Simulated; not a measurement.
## Computed properties of Ag

Ag:
```cif
data_Ag
_chemical_formula_sum 'Ag1'
_space_group_name_H-M_alt 'P 1'
_space_group_IT_number 1
_cell_length_a 2.86594
_cell_length_b 2.86594
_cell_length_c 2.86594
_cell_angle_alpha 60.000
_cell_angle_beta 60.000
_cell_angle_gamma 60.000
loop_
_space_group_symop_operation_xyz
  'x, y, z'
loop_
_atom_site_label
_atom_site_type_symbol
_atom_site_fract_x
_atom_site_fract_y
_atom_site_fract_z
_atom_site_occupancy
Ag1 Ag 0.00000 0.00000 0.00000 1
```

Space group Fm-3m (No. 225), fcc (Cu type); conventional cell a = b = c = 4.053 Å, α = β = γ = 90.00°.

Method: PBEsol (plane waves, PAW). The cell and atoms are relaxed at this level. Other levels are named where they apply.

Cell and energy:

| Property | Result |
|---|---|
| Volume per atom | 16.65 Å³ |
| Density | 10.76 g/cm³ |

Electronic structure:

| Quantity | Result |
|---|---|
| Electronic character | metallic (no gap) |
| Density of states at the Fermi level | 0.26 states/eV per atom (mean over ±0.08 eV) |

Measured values beside these (the calculation is for a static lattice, so differences also hold thermal and zero-point effects unless the basis says static lattice):

```tsv
quantity	measured	PBEsol	basis and source
a (Å)	4.062	4.053	static lattice; 0 K; static lattice: zero-point anharmonic expansion removed; as given in Daniel Mejia-Rodriguez, S. B. Trickey, Physical review. B. (2018), arXiv:1807.09216
```

Symmetry was held in the PBEsol relaxation. No spin polarisation was allowed. Spin–orbit coupling is left out wherever it is not named.

Potentials: the later of the program's two PAW sets.
